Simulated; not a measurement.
# NiSb: computed property card

NiSb:
```yaml
crystal:
  lattice:
    - [3.93007, 0.00000, 0.00000]
    - [-1.96504, 3.40354, 0.00000]
    - [0.00000, 0.00000, 5.12371]
  atoms:
    - { symbol: Ni, position: [0.00000, 0.00000, 0.00000] }
    - { symbol: Ni, position: [0.00000, 0.00000, 0.50000] }
    - { symbol: Sb, position: [0.33333, 0.66667, 0.25000] }
    - { symbol: Sb, position: [0.66667, 0.33333, 0.75000] }
```

Space group P6_3/mmc (No. 194), NiAs type; conventional cell a = 3.9301 Å, b = 3.9301 Å, c = 5.1237 Å, α = 90.00°, β = 90.00°, γ = 120.00°.

Method: r²SCAN (plane waves, PAW). Structure relaxed to zero pressure with the same functional. Other levels are named where they apply.

**Cell and energy**

- Volume per atom = 17.13 Å³
- Density = 8.74 g/cm³
- Formation energy from the elements (no fitted shifts) = -25 kJ/mol of atoms

**Electronic structure**

- Electronic character: metallic (no gap)
- Density of states at the Fermi level: 0.42 states/eV per atom (mean over ±0.08 eV)
- Gap with spin–orbit coupling: none (metallic)

**Magnetism**

Magnetic order: non-magnetic (starting moments vanished)

**Mechanics**

Bulk modulus (Birch–Murnaghan fit): 125 GPa
Pressure derivative B′: 4.7
Elastic constants (relaxed ions, GPa): C11 = 196, C12 = 99.8, C13 = 82.4, C33 = 194, C44 = 67.8
Mechanical stability: stable (all eigenvalues of C positive)
Hill bulk and shear moduli: 124 and 57.5 GPa
Young's modulus: 149 GPa
Poisson's ratio: 0.30
Debye temperature from the elastic constants: 331 K

**Phonons**

* **Highest zone-centre frequency**: 257 cm⁻¹
* **Zone-centre stability**: no imaginary mode at Γ

**Charges**

Bader charges: Ni -0.20, Sb +0.20 e

Measured values beside these (the calculation is for a static lattice, so differences also hold thermal and zero-point effects unless the basis says static lattice):

```tsv
quantity	measured	r²SCAN	basis and source
ΔH_f (eV/atom)	-0.34	-0.26	room temperature; 298 K; sources disagree; as given in Yubo Zhang, Daniil A. Kitchaev, Julia Yang et al., npj Computational Materials (2018), doi:10.1038/s41524-018-0065-z
```

Symmetry was held in the r²SCAN relaxation. The workflow began spin-polarised and lost its moments. As this level gives no gap, shear constants depend on the k-mesh and smearing (Fermi–Dirac, 0.1 eV here). As this level gives no gap, phonon frequencies hold no LO–TO term and depend on the k-mesh and smearing (Fermi–Dirac, 0.1 eV here). The references are the lowest solids computed at this level, not always the standard phases. Spin–orbit coupling is left out wherever it is not named.

Potentials: the later of the program's two PAW sets.
